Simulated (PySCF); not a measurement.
dihydrogen (H2), singlet, at the geometry of the source list; B3LYP/pcseg-1 (PySCF).

Input for PySCF:
```python
from pyscf import gto, scf, dft

mol = gto.M(
    atom='''
H     0.000000    0.000000    0.368583
H     0.000000    0.000000   -0.368583
''',
    basis='pcseg-1',
    charge=0,
    spin=0,
    verbose=4,
)

mf = dft.RKS(mol)
mf.xc = 'b3lyp'
mf.kernel()
mo_i, mo_e, stable_i, stable_e = mf.stability(internal=True, external=True, return_status=True, nroots=6, tol=1e-6)
print('internally stable:', stable_i, ' externally stable:', stable_e)
if not stable_e:
    umf = mf.to_uhf() if not hasattr(mf, 'xc') else mf.to_uks()
    umf.scf_summary = {}
    umf.kernel(umf.make_rdm1(mo_e, umf.mo_occ))
```

Task: Predict the main parts of the log of this PySCF run.

Result: 
```
PySCF version 2.14.0

[INPUT] verbose = 4
[INPUT] num. atoms = 2
[INPUT] num. electrons = 2
[INPUT] charge = 0
[INPUT] spin (= nelec alpha-beta = 2S) = 0
[INPUT] symmetry False subgroup None
[INPUT] Mole.unit = angstrom
[INPUT] Symbol           X                Y                Z      unit          X                Y                Z       unit  Magmom
[INPUT]  1 H      0.000000000000   0.000000000000   0.368583000000 AA    0.000000000000   0.000000000000   0.696520924171 Bohr   0.0
[INPUT]  2 H      0.000000000000   0.000000000000  -0.368583000000 AA    0.000000000000   0.000000000000  -0.696520924171 Bohr   0.0

nuclear repulsion = 0.717853524063779
number of shells = 4
number of NR pGTOs = 14
number of NR cGTOs = 10
basis = pcseg-1
ecp = {}

******** <class 'pyscf.dft.rks.RKS'> ********
method = RKS
initial guess = minao
damping factor = 0
level_shift factor = 0
DIIS = <class 'pyscf.scf.diis.CDIIS'>
diis_start_cycle = 1
diis_space = 8
diis_damp = 0
SCF conv_tol = 1e-09
SCF conv_tol_grad = None
SCF max_cycles = 50
direct_scf = True
direct_scf_tol = 1e-13
XC library pyscf.dft.libxc version 7.1.2
    S. Lehtola, C. Steigemann, M. J. T. Oliveira, and M. A. L. Marques,  SoftwareX 7, 1–5 (2018)
XC functionals = b3lyp
    P. J. Stephens, F. J. Devlin, C. F. Chabalowski, and M. J. Frisch,  J. Phys. Chem. 98, 11623 (1994)
radial grids:
    Treutler-Ahlrichs [JCP 102, 346 (1995); DOI:10.1063/1.469408] (M4) radial grids

becke partition: Becke, JCP 88, 2547 (1988); DOI:10.1063/1.454033
pruning grids: <function nwchem_prune>
grids dens level: 3
symmetrized grids: False
atomic radii adjust function: <function treutler_atomic_radii_adjust>
small_rho_cutoff = 0
Set gradient conv threshold to 3.16228e-05
Initial guess from minao.
tot grids = 19616
init E= -0.952421805161067
cycle= 1 E= -1.17545665172559  delta_E= -0.223  |g|= 0.0277  |ddm|= 0.713
cycle= 2 E= -1.17585785613637  delta_E= -0.000401  |g|= 0.00615  |ddm|= 0.0468
cycle= 3 E= -1.17587476181894  delta_E= -1.69e-05  |g|= 0.000112  |ddm|= 0.00711
cycle= 4 E= -1.17587476470862  delta_E= -2.89e-09  |g|= 2.68e-07  |ddm|= 4.65e-05
cycle= 5 E= -1.17587476470866  delta_E= -4e-14  |g|= 5.94e-11  |ddm|= 4.25e-07
Extra cycle  E= -1.17587476470866  delta_E= -4.44e-16  |g|= 1.32e-11  |ddm|= 9.89e-11
converged SCF energy = -1.17587476470866
rhf_internal: lowest eigs of H = [ 2.10063688  3.31947052  5.30305075  8.04142456 10.0564243  10.67514577]
<class 'pyscf.dft.rks.RKS'> wavefunction is stable in the internal stability analysis
rhf_real2complex: lowest eigs of H = [0.4301407  0.63847426 1.04566643 1.81908237 2.45468488 2.71350028]
<class 'pyscf.dft.rks.RKS'> wavefunction is stable in the real -> complex stability analysis
rhf_external: lowest eigs of H = [0.3220777  0.5395995  0.85400483 1.54875471 2.18105418 2.4480449 ]
<class 'pyscf.dft.rks.RKS'> wavefunction is stable in the RHF/RKS -> UHF/UKS stability analysis
internally stable: True  externally stable: True
```
